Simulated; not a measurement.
# O₂+ (quartet): wave-function methods side by side at distance O1–O2 = 2.105 Å, 6-31G

How much of the correlation energy of O₂+ (quartet) does each wave-function method recover here?

The runs use an electronic-structure code, Gaussian basis; 6-31G, core rule «outside noble gas», up to 2 orbitals frozen.

Plan: UHF; CCSD(T) on ROHF; CCSD(T) on UHF; BCCD(T) on ROHF; CISD as a restricted active space (open shells left free, so some higher excitations enter); CCSDT(Q) on ROHF; CCSDT(Q) on UHF; CISDTQ; CCSDTQ on ROHF; CCSDTQ on UHF; CASSCF and MRCISD+Q, 5 electrons in 5 orbitals; CASSCF and NEVPT2, 5 electrons in 5 orbitals; CASSCF and MRCISD+Q, 11 electrons in 8 orbitals; CASSCF and NEVPT2, 11 electrons in 8 orbitals; Full CI; Full CI in the symmetry of the determinant.

25 further runs of the same task are left out: 1 for a known fault of the program, 20 that didn't finish, 4 set aside as unsound or not needed. Runs told in other sessions of the task aren't counted.

### Step 1. The system

The geometry derives from a PBE0/def2-TZVP stationary point (not a proven minimum). One bond is set to the value named and the two fragments are kept rigid.

2 atoms, charge 1, spin multiplicity 4.

Atoms are counted from 1 here; the program's logs count them from 0.

No contacts short enough for the rule that draws bonds.

In the tables R marks a restricted open-shell determinant and U an unrestricted one; 'pair' is the active space of 5 electrons in 5 orbitals; 'valence' is the active space of 11 electrons in 8 orbitals; energies count from the table's Hartree-Fock row.

### Step 2. UHF

Contents of in.yaml:

```yaml
crystal:
  periodic: [false, false, false]
  atoms:
    - {symbol: O, position_ang: [0.000000, 0.000000, 0.000000]}
    - {symbol: O, position_ang: [0.000000, 0.000000, 2.105000]}
basis:
  gaussian: {orbitals: 6-31G}
total_charge: 1
magnetization: {spin_polarized: true, initial_magnetization: 3}
hamiltonian: {xc: hf}
output: {orbitals: {seedname: orbitals}}
```

Started as:

```bash
$ dft run in.yaml --threads 1 --pin off --events-out ev --progress --plain --max-ram 2393MiB
```

Output:

```text
Functional definition: HF
  name "HF"
  cite "Fock, Z. Phys. 61, 126 (1930) doi:10.1007/BF01340294"
  parent pbe
  exchange = exact_x
  correlation = 0
150 factors; integrals over basis functions are off by at most 2.9e-4 eV
mean field evaluation 1: about -4050.5904 eV, gradient 6.9e0 eV
mean field evaluation 2: about -4050.6070 eV, gradient 7.0e0 eV
mean field evaluation 4: about -4050.9977 eV, gradient 4.1e-1 eV
mean field evaluation 8: about -4050.9984 eV, gradient 1.1e-3 eV
mean field evaluation 16: about -4050.9984 eV, gradient 2.2e-4 eV
mean field evaluation 32: about -4055.6368 eV, gradient 1.2e-1 eV
mean field evaluation 64: about -4051.9542 eV, gradient 6.0e0 eV
mean field evaluation 96: about -4050.5904 eV, gradient 6.9e0 eV
mean field evaluation 128: about -4056.0788 eV, gradient 2.0e0 eV
mean field evaluation 160: about -4056.6522 eV, gradient 4.9e-1 eV
mean field evaluation 192: about -4054.0815 eV, gradient 2.7e0 eV
mean field evaluation 224: about -4054.4992 eV, gradient 3.7e0 eV
mean field -4056.92868892 eV, -149.0893794329 hartree, gradient 2.0e-6 eV, S^2 4.760066; 10 other end points of the search recorded, 0 dependent functions left out
reference -4056.92868892 eV, -149.0893794329 hartree; 9, 6 occupied and 9, 12 virtual orbitals, 150 factors
Total energy: -4056.92868892 eV, -149.0893794329 hartree
```

Run time: 0.27 s. Hardware: 1 thread of Arm Neoverse V2, shared host.

From the report: ⟨S²⟩ of the determinant 4.760 (pure quartet: 3.75). The determinant of HF (⟨S²⟩ 4.76) is far from a pure spin state, so its energy mixes those of several spin states; that is harmless only where they are near-degenerate.

### Step 3. CCSD(T) on ROHF

Contents of in.yaml:

```yaml
crystal:
  periodic: [false, false, false]
  atoms:
    - {symbol: O, position_ang: [0.000000, 0.000000, 0.000000]}
    - {symbol: O, position_ang: [0.000000, 0.000000, 2.105000]}
basis:
  gaussian: {orbitals: 6-31G}
total_charge: 1
magnetization: {spin_polarized: false, initial_magnetization: 3}
correlation: {method: ccsd_t, electrons: outside_noble_gas}
```

Launched as before.

Output (excerpt; [...] marks lines left out):

```text
Functional definition: HF
  name "HF"
  cite "Fock, Z. Phys. 61, 126 (1930) doi:10.1007/BF01340294"
  parent pbe
[...]
150 factors; integrals over basis functions are off by at most 2.9e-4 eV
[...]
mean field -4054.46778455 eV, -148.9989428651 hartree, gradient 1.3e-6 eV, S^2 3.750000; 24 other end points of the search recorded, 0 dependent functions left out
[...]
determinant -4054.46778455 eV, -148.9989428651 hartree, with singles and doubles -4058.22315110 eV, -149.1369500404 hartree
determinant -4054.43056067 eV, -148.9975749129 hartree, with singles and doubles -4059.53244922 eV, -149.1850658589 hartree
determinant -4054.43056067 eV, -148.9975749129 hartree, with singles and doubles -4059.53244778 eV, -149.1850658058 hartree
determinant -4053.70168008 eV, -148.9707890453 hartree, with singles and doubles -4057.27773277 eV, -149.1022065578 hartree
determinant -4053.13236803 eV, -148.9498672133 hartree, with singles and doubles -4057.15999385 eV, -149.0978797321 hartree
[...]
determinant -4054.43056067 eV, -148.9975749129 hartree, with singles and doubles -4059.86140217 eV, -149.1971546567 hartree
determinant -4050.61868841 eV, -148.8574911912 hartree, with singles and doubles -4059.74319489 eV, -149.1928106195 hartree
unrestricted determinant -4056.92868892 eV, -149.0893794329 hartree, S^2 4.7601
2 core orbitals not correlated: weight in the atoms' cores, before any rotation towards them, 1.000 or more for the frozen orbitals, at most 0.000 for the correlated occupied ones
reference -4050.61868841 eV, -148.8574911912 hartree; 7, 4 occupied and 9, 12 virtual orbitals, 150 factors
second order -10.66893202 eV of doubles, -0.22909381 eV of singles
cycle   1  -7.33136909 eV  change    -1.5e0 eV  update   1.1e-1
[...]
cycle  25  -9.12450515 eV  change   -4.2e-7 eV  update   1.0e-6
perturbative correction -0.86919715 eV, -0.0319424061 hartree
WARN: these amplitudes may be one of several solutions (largest doubles amplitude 0.36, level shift 15.60 eV)
WARN: in the space of 9 natural orbitals, full CI finds another state of this spin 0.750 eV below this run's state, or below the method's energy where it doesn't find this run's state
Total energy: -4060.61239071 eV, -149.2247529766 hartree
```

Wall time 1.9 s (1 thread of Arm Neoverse V2, shared host).

From the report: correlation -9.9937 eV; T1 0.028; largest double amplitude 0.36. The report flags that the cluster equations may have other roots.

### Step 4. CCSD(T) on UHF

Changes to in.yaml since step 3:

```diff
@@ -8,3 +8,3 @@
 total_charge: 1
-magnetization: {spin_polarized: false, initial_magnetization: 3}
+magnetization: {spin_polarized: true, initial_magnetization: 3}
 correlation: {method: ccsd_t, electrons: outside_noble_gas}
```

The command is unchanged.

Output (excerpt; [...] marks lines left out):

```text
Functional definition: HF
  name "HF"
  cite "Fock, Z. Phys. 61, 126 (1930) doi:10.1007/BF01340294"
  parent pbe
[...]
150 factors; integrals over basis functions are off by at most 2.9e-4 eV
[...]
mean field -4056.92868892 eV, -149.0893794329 hartree, gradient 7.4e-6 eV, S^2 4.760066; 29 other end points of the search recorded, 0 dependent functions left out
determinant -4056.92868892 eV, -149.0893794329 hartree, with singles and doubles -4060.22867909 eV, -149.2106518347 hartree
determinant -4056.65831581 eV, -149.0794434042 hartree, with singles and doubles -4059.76430452 eV, -149.1935863842 hartree
determinant -4056.11947548 eV, -149.0596413872 hartree, with singles and doubles -4059.00560064 eV, -149.1657045306 hartree
determinant -4055.64075135 eV, -149.0420486000 hartree, with singles and doubles -4059.75459091 eV, -149.1932294154 hartree
[...]
determinant -4056.65831581 eV, -149.0794434042 hartree, with singles and doubles -4060.13173953 eV, -149.2070893714 hartree
determinant -4055.64075135 eV, -149.0420486000 hartree, with singles and doubles -4060.44856470 eV, -149.2187324817 hartree
determinant -4050.99837998 eV, -148.8714445988 hartree, with singles and doubles -4059.80738790 eV, -149.1951696692 hartree
2 core orbitals not correlated: weight in the atoms' cores, before any rotation towards them, 1.000 or more for the frozen orbitals, at most 0.000 for the correlated occupied ones
reference -4056.92868892 eV, -149.0893794329 hartree; 7, 4 occupied and 9, 12 virtual orbitals, 150 factors
second order -2.34998119 eV of doubles, -0.00000000 eV of singles
cycle   1  -3.95240947 eV  change   -6.0e-7 eV  update   7.6e-6
[...]
cycle   4  -3.95240766 eV  change   -6.9e-7 eV  update   3.8e-6
perturbative correction -0.54334980 eV, -0.0199677369 hartree
WARN: the results are in doubt because among natural orbitals the method converges to other amplitudes
Total energy: -4061.42444639 eV, -149.2545954723 hartree
In doubt: among natural orbitals the method converges to other amplitudes
```

Run time: 1.6 s. Hardware: 1 thread of Arm Neoverse V2, shared host.

From the report: ⟨S²⟩ of the determinant 4.760 (pure quartet: 3.75); correlation -4.4958 eV; T1 0.055; largest double amplitude 0.69. The determinant of CCSD(T) (⟨S²⟩ 4.76) is far from a pure spin state, so its energy mixes those of several spin states; high orders of coupled cluster remove much of that, low ones don't. Mind the lines of doubt at the end of the log.

### Step 5. BCCD(T) on ROHF

Changes to in.yaml since step 4:

```diff
@@ -8,3 +8,3 @@
 total_charge: 1
-magnetization: {spin_polarized: true, initial_magnetization: 3}
-correlation: {method: ccsd_t, electrons: outside_noble_gas}
+magnetization: {spin_polarized: false, initial_magnetization: 3}
+correlation: {method: bccd_t, electrons: outside_noble_gas}
```

The command is unchanged.

Output (excerpt; [...] marks lines left out):

```text
Functional definition: HF
  name "HF"
  cite "Fock, Z. Phys. 61, 126 (1930) doi:10.1007/BF01340294"
  parent pbe
[...]
150 factors; integrals over basis functions are off by at most 2.9e-4 eV
[...]
mean field -4054.46778455 eV, -148.9989428651 hartree, gradient 1.3e-6 eV, S^2 3.750000; 24 other end points of the search recorded, 0 dependent functions left out
[...]
determinant -4054.46778455 eV, -148.9989428651 hartree, with singles and doubles -4058.22315110 eV, -149.1369500404 hartree
determinant -4054.43056067 eV, -148.9975749129 hartree, with singles and doubles -4059.53244922 eV, -149.1850658589 hartree
determinant -4054.43056067 eV, -148.9975749129 hartree, with singles and doubles -4059.53244778 eV, -149.1850658058 hartree
determinant -4053.70168008 eV, -148.9707890453 hartree, with singles and doubles -4057.27773277 eV, -149.1022065578 hartree
determinant -4053.13236803 eV, -148.9498672133 hartree, with singles and doubles -4057.15999385 eV, -149.0978797321 hartree
[...]
determinant -4050.61868841 eV, -148.8574911912 hartree, with singles and doubles -4059.74319489 eV, -149.1928106195 hartree
unrestricted determinant -4056.92868892 eV, -149.0893794329 hartree, S^2 4.7601
2 core orbitals not correlated: weight in the atoms' cores, before any rotation towards them, 1.000 or more for the frozen orbitals, at most 0.000 for the correlated occupied ones
reference -4050.61868841 eV, -148.8574911912 hartree; 7, 4 occupied and 9, 12 virtual orbitals, 150 factors
second order -10.66893202 eV of doubles, -0.22909381 eV of singles
cycle   1  -9.07404333 eV  change    5.0e-2 eV  update   9.2e-3
[...]
cycle  24  -9.12666743 eV  change    2.7e-6 eV  update   3.0e-7
perturbative correction -0.83213387 eV, -0.0305803557 hartree
WARN: in the space of 9 natural orbitals, full CI finds another state of this spin 0.755 eV below this run's state, or below the method's energy where it doesn't find this run's state
WARN: the results are in doubt because among natural orbitals full CI differs from the method by -0.092 eV
Total energy: -4060.57748972 eV, -149.2234703888 hartree
In doubt: among natural orbitals full CI differs from the method by -0.092 eV
```

Run time: 2.3 s. Hardware: 1 thread of Arm Neoverse V2, shared host.

From the report: correlation -9.9588 eV; largest double amplitude 0.38. Mind the lines of doubt at the end of the log.

### Step 6. CISD as a restricted active space (open shells left free, so some higher excitations enter)

Changes to in.yaml since step 5:

```diff
@@ -9,2 +9,2 @@
 magnetization: {spin_polarized: false, initial_magnetization: 3}
-correlation: {method: bccd_t, electrons: outside_noble_gas}
+correlation: {active_space: {ras: {orbitals: [4, 3, 9], electrons: 11, max_holes: 2, max_particles: 2}, fixed_orbitals: true}}
```

Launched as before.

Output (excerpt; [...] marks lines left out):

```text
Functional definition: HF
  name "HF"
  cite "Fock, Z. Phys. 61, 126 (1930) doi:10.1007/BF01340294"
  parent pbe
[...]
150 factors; integrals over basis functions are off by at most 2.9e-4 eV
[...]
mean field -4054.46778455 eV, -148.9989428651 hartree, gradient 9.0e-7 eV, S^2 3.750000; 21 other end points of the search recorded, 0 dependent functions left out
reference -4054.46778455 eV, -148.9989428651 hartree; 9, 6 occupied and 9, 12 virtual orbitals, 150 factors
state -4059.07734948 eV, -149.1683412519 hartree
Total energy: -4059.07734948 eV, -149.1683412519 hartree
```

It took 1.1 s on 1 thread of Arm Neoverse V2, shared host.

From the report: 4,252 determinants.

### Step 7. CCSDT(Q) on ROHF

Changes to in.yaml since step 6:

```diff
@@ -9,2 +9,2 @@
 magnetization: {spin_polarized: false, initial_magnetization: 3}
-correlation: {active_space: {ras: {orbitals: [4, 3, 9], electrons: 11, max_holes: 2, max_particles: 2}, fixed_orbitals: true}}
+correlation: {method: ccsdt_q, electrons: outside_noble_gas}
```

The command is unchanged.

Output (excerpt; [...] marks lines left out):

```text
Functional definition: HF
  name "HF"
  cite "Fock, Z. Phys. 61, 126 (1930) doi:10.1007/BF01340294"
  parent pbe
[...]
265 factors; integrals over basis functions are off by at most 2.9e-8 eV
[...]
mean field -4054.46793103 eV, -148.9989482484 hartree, gradient 2.3e-6 eV, S^2 3.750000; 26 other end points of the search recorded, 0 dependent functions left out
[...]
determinant -4054.46793103 eV, -148.9989482484 hartree, with singles and doubles -4058.22335886 eV, -149.1369576753 hartree
determinant -4054.43067180 eV, -148.9975789969 hartree, with singles and doubles -4059.53261906 eV, -149.1850721005 hartree
determinant -4054.43067180 eV, -148.9975789969 hartree, with singles and doubles -4059.53261834 eV, -149.1850720739 hartree
determinant -4053.70180646 eV, -148.9707936897 hartree, with singles and doubles -4057.27792711 eV, -149.1022136996 hartree
determinant -4053.13249086 eV, -148.9498717271 hartree, with singles and doubles -4057.16019468 eV, -149.0978871125 hartree
[...]
determinant -4054.43067180 eV, -148.9975789969 hartree, with singles and doubles -4059.86158662 eV, -149.1971614353 hartree
determinant -4050.61880318 eV, -148.8574954087 hartree, with singles and doubles -4059.74336588 eV, -149.1928169032 hartree
unrestricted determinant -4056.92883267 eV, -149.0893847153 hartree, S^2 4.7601
2 core orbitals not correlated: weight in the atoms' cores, before any rotation towards them, 1.000 or more for the frozen orbitals, at most 0.000 for the correlated occupied ones
reference -4050.61880318 eV, -148.8574954087 hartree; 7, 4 occupied and 9, 12 virtual orbitals, 265 factors
second order -10.66903243 eV of doubles, -0.22909322 eV of singles
cycle   1  -7.33143468 eV  change    -1.5e0 eV  update   1.1e-1
[...]
cycle  46  -9.88200851 eV  change    4.9e-7 eV  update   4.6e-8
perturbative correction -0.29515560 eV, -0.0108467681 hartree
WARN: these amplitudes may be one of several solutions (largest doubles amplitude 0.45, level shift 15.60 eV)
WARN: in the space of 9 natural orbitals, full CI finds another state of this spin 0.742 eV below this run's state, or below the method's energy where it doesn't find this run's state
Total energy: -4060.79596728 eV, -149.2314992911 hartree
```

Wall time 10 s (1 thread of Arm Neoverse V2, shared host).

From the report: correlation -10.1772 eV; T1 0.028; largest double amplitude 0.45. The report flags that the cluster equations may have other roots.

### Step 8. CCSDT(Q) on UHF

Changes to in.yaml since step 7:

```diff
@@ -8,3 +8,3 @@
 total_charge: 1
-magnetization: {spin_polarized: false, initial_magnetization: 3}
+magnetization: {spin_polarized: true, initial_magnetization: 3}
 correlation: {method: ccsdt_q, electrons: outside_noble_gas}
```

Launched as before.

Output (excerpt; [...] marks lines left out):

```text
Functional definition: HF
  name "HF"
  cite "Fock, Z. Phys. 61, 126 (1930) doi:10.1007/BF01340294"
  parent pbe
[...]
265 factors; integrals over basis functions are off by at most 2.9e-8 eV
[...]
mean field -4056.92883267 eV, -149.0893847153 hartree, gradient 2.7e-6 eV, S^2 4.760066; 27 other end points of the search recorded, 0 dependent functions left out
determinant -4056.92883267 eV, -149.0893847153 hartree, with singles and doubles -4060.22888377 eV, -149.2106593565 hartree
determinant -4056.65844018 eV, -149.0794479749 hartree, with singles and doubles -4059.76448457 eV, -149.1935930006 hartree
determinant -4056.11961521 eV, -149.0596465223 hartree, with singles and doubles -4059.00580339 eV, -149.1657119816 hartree
determinant -4055.64090271 eV, -149.0420541625 hartree, with singles and doubles -4059.75480280 eV, -149.1932372024 hartree
[...]
determinant -4055.64090271 eV, -149.0420541625 hartree, with singles and doubles -4060.44877968 eV, -149.2187403821 hartree
determinant -4050.99849578 eV, -148.8714488544 hartree, with singles and doubles -4059.80756093 eV, -149.1951760278 hartree
2 core orbitals not correlated: weight in the atoms' cores, before any rotation towards them, 1.000 or more for the frozen orbitals, at most 0.000 for the correlated occupied ones
reference -4056.92883267 eV, -149.0893847153 hartree; 7, 4 occupied and 9, 12 virtual orbitals, 265 factors
second order -2.35004336 eV of doubles, -0.00000000 eV of singles
cycle   1  -2.68050747 eV  change   -3.3e-1 eV  update   6.9e-2
[...]
cycle  56  -4.70638586 eV  change    7.2e-7 eV  update   1.2e-6
perturbative correction 0.05793383 eV, 0.0021290289 hartree
WARN: the results are in doubt because among natural orbitals full CI differs from the method by +0.261 eV
Total energy: -4061.57728470 eV, -149.2602121768 hartree
In doubt: among natural orbitals full CI differs from the method by +0.261 eV
```

It took 5.5 s on 1 thread of Arm Neoverse V2, shared host.

From the report: ⟨S²⟩ of the determinant 4.760 (pure quartet: 3.75); correlation -4.6485 eV; T1 0.086; largest double amplitude 1.27. The determinant of CCSDT(Q) (⟨S²⟩ 4.76) is far from a pure spin state, so its energy mixes those of several spin states; high orders of coupled cluster remove much of that, low ones don't. Mind the lines of doubt at the end of the log.

### Step 9. CISDTQ

Contents of in.yaml:

```yaml
crystal:
  periodic: [false, false, false]
  atoms:
    - {symbol: O, position_ang: [0.000000, 0.000000, 0.000000]}
    - {symbol: O, position_ang: [0.000000, 0.000000, 2.105000]}
basis:
  gaussian: {orbitals: 6-31G}
total_charge: 1
magnetization: {spin_polarized: false, initial_magnetization: 3}
correlation: {active_space: {ras: {orbitals: [4, 3, 9], electrons: 11, max_holes: 4, max_particles: 4}, fixed_orbitals: true}}
```

Launched as before.

Output (excerpt; [...] marks lines left out):

```text
Functional definition: HF
  name "HF"
  cite "Fock, Z. Phys. 61, 126 (1930) doi:10.1007/BF01340294"
  parent pbe
[...]
150 factors; integrals over basis functions are off by at most 2.9e-4 eV
[...]
mean field -4054.46778455 eV, -148.9989428651 hartree, gradient 9.0e-7 eV, S^2 3.750000; 21 other end points of the search recorded, 0 dependent functions left out
reference -4054.46778455 eV, -148.9989428651 hartree; 9, 6 occupied and 9, 12 virtual orbitals, 150 factors
state -4061.22835910 eV, -149.2473893974 hartree
Total energy: -4061.22835910 eV, -149.2473893974 hartree
```

Run time: 26 s. Hardware: 1 thread of Arm Neoverse V2, shared host.

From the report: 395,771 determinants.

### Step 10. CCSDTQ on ROHF

Changes to in.yaml since step 9:

```diff
@@ -9,2 +9,2 @@
 magnetization: {spin_polarized: false, initial_magnetization: 3}
-correlation: {active_space: {ras: {orbitals: [4, 3, 9], electrons: 11, max_holes: 4, max_particles: 4}, fixed_orbitals: true}}
+correlation: {method: ccsdtq, electrons: outside_noble_gas}
```

Same command.

Output (excerpt; [...] marks lines left out):

```text
Functional definition: HF
  name "HF"
  cite "Fock, Z. Phys. 61, 126 (1930) doi:10.1007/BF01340294"
  parent pbe
[...]
265 factors; integrals over basis functions are off by at most 2.9e-8 eV
[...]
mean field -4054.46793103 eV, -148.9989482484 hartree, gradient 2.3e-6 eV, S^2 3.750000; 26 other end points of the search recorded, 0 dependent functions left out
[...]
determinant -4054.46793103 eV, -148.9989482484 hartree, with singles and doubles -4058.22335886 eV, -149.1369576753 hartree
determinant -4054.43067180 eV, -148.9975789969 hartree, with singles and doubles -4059.53261906 eV, -149.1850721005 hartree
determinant -4054.43067180 eV, -148.9975789969 hartree, with singles and doubles -4059.53261834 eV, -149.1850720739 hartree
determinant -4053.70180646 eV, -148.9707936897 hartree, with singles and doubles -4057.27792711 eV, -149.1022136996 hartree
determinant -4053.13249086 eV, -148.9498717271 hartree, with singles and doubles -4057.16019468 eV, -149.0978871125 hartree
[...]
determinant -4054.43067180 eV, -148.9975789969 hartree, with singles and doubles -4059.86158662 eV, -149.1971614353 hartree
determinant -4050.61880318 eV, -148.8574954087 hartree, with singles and doubles -4059.74336588 eV, -149.1928169032 hartree
unrestricted determinant -4056.92883267 eV, -149.0893847153 hartree, S^2 4.7601
2 core orbitals not correlated: weight in the atoms' cores, before any rotation towards them, 1.000 or more for the frozen orbitals, at most 0.000 for the correlated occupied ones
reference -4050.61880318 eV, -148.8574954087 hartree; 7, 4 occupied and 9, 12 virtual orbitals, 265 factors
second order -10.66903243 eV of doubles, -0.22909322 eV of singles
cycle   1  -7.33143468 eV  change    -1.5e0 eV  update   1.1e-1
[...]
cycle  43  -10.08704101 eV  change    1.1e-7 eV  update   3.5e-7
WARN: these amplitudes may be one of several solutions (largest doubles amplitude 0.48, level shift 15.60 eV)
WARN: in the space of 9 natural orbitals, full CI finds another state of this spin 0.749 eV below this run's state, or below the method's energy where it doesn't find this run's state
Total energy: -4060.70584418 eV, -149.2281873285 hartree
```

Wall time 1.8 min (1 thread of Arm Neoverse V2, shared host); peak memory 0.67 GiB.

From the report: correlation -10.0870 eV; T1 0.028; largest double amplitude 0.48. The report flags that the cluster equations may have other roots.

(Continued in part 2 of 2.)
